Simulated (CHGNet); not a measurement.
# Rock-salt SrSe

Computed with the machine-learned potential CHGNet 0.3.0 (trained on PBE and PBE+U data).

Cell (relaxed at this level):

```
SrSe
1.0
    0.00000     3.15286     3.15286
    3.15286     0.00000     3.15286
    3.15286     3.15286     0.00000
Sr Se
1 1
Direct
  0.00000   0.00000   0.00000
  0.50000   0.50000   0.50000
```

```yaml
lattice_constant_a: 6.306 Å
volume_per_atom: 31.34 Å³/atom
```

Measured, for comparison: lattice constant a 6.234 Å, equilibrium volume per atom 30.28 Å³/atom (room temperature, not corrected to a static lattice; as tabulated in Lucero et al. (2012), arXiv:1111.4515). Computed (rounded) less measured: lattice constant a +1.2 %, equilibrium volume per atom +3.5 %.

A machine-learned potential is trained on density-functional data: it inherits that level's misses and adds fitting errors of its own.
